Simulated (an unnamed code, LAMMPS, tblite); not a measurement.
**Ladder of methods for the elastic constant C12 of wurtzite ZnS (high-temperature phase)**

Reference value: 66.3 GPa (measured, temperature not stated, not corrected to a static lattice; as tabulated in Grünwald et al. (2012), arXiv:1201.2992).

### Question
Put these levels in order of the elastic constant C12 that they give for wurtzite ZnS (high-temperature phase), smallest first: GFN2-xTB (tblite), PBE (unnamed code), ionic model hamad2002 (shell model, LAMMPS).

### Answer
GFN2-xTB (34.2 GPa), PBE (51.2 GPa), ionic model hamad2002 (59.8 GPa)

Unless a cell is named, each level is at its own relaxed cell (ionic model hamad2002 19.83, GFN2-xTB 20.99, PBE 20.18 Å³/atom).

Differences against the reference: ionic model hamad2002 -9.8 %, GFN2-xTB -48 %, PBE -23 %.

The reference isn't brought to a static lattice, while the calculations are for one, so the differences are not the levels' errors alone.  GFN2-xTB: the method was fitted mainly to molecules. GFN2-xTB: the run uses a supercell at the zone centre in place of a k mesh. Each level is taken at its own relaxed cell. The unnamed code's density-functional and Hartree–Fock values are scalar-relativistic unless marked +SOC, with PAW data made under PBE.

Empirical potentials (ionic model hamad2002) are fitted to chosen data: where that held the value shown, agreement is built in, and what lay outside the fit can be far off.

Differences are worked out from the printed values.
